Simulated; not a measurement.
According to plane-wave PAW PBE, BiClO in the tetragonal phase (P4/nmm; Bi on 2c, Cl on 2c, O on 2a) relaxes to a = 3.910 Å, c = 8.152 Å. O has 4 nearest neighbours from 2.34 Å (tetrahedral). Its formation energy from the elements is -1.24 eV/atom, with no fitted shifts.

It is gapped at this level: 2.62 eV (indirect). The valence maximum lies on the Z–R line, 83 % of the way from Z and the conduction minimum at Z.

Measured, for comparison: gap (eV) 3.32 [optical gap; temperature not stated; as given in Zhao Ran, Xinjiang Wang, Yuwei Li et al., npj Computational Materials (2018), arXiv:1808.07618] against 2.62 (no spin–orbit coupling); ΔH_f (eV/atom) -1.27 [room temperature; 298 K; as given in CRC Handbook of Chemistry and Physics, Standard Thermodynamic Properties of Chemical Substances] against -1.24. The calculation is for a static lattice.

The workflow started from a Materials Project entry (that database holds measured and hypothetical structures alike); the Crystallography Open Database files this formula in space group No. 129, but the cells were not matched. Its standing as an ambient phase is unchecked. The cell was relaxed with PBE under the symmetry of its start; whether a distortion lowers the energy is not shown. A crystal of weakly bound layers computed without a dispersion correction: the cell and the soft elastic constants depend strongly on that. The references are the lowest solids computed at this level, not always the standard phases (solids in place of the gases). Scalar-relativistic: spin–orbit coupling is off unless named, which matters more the heavier the elements.

Potentials: the later of the program's two PAW sets.
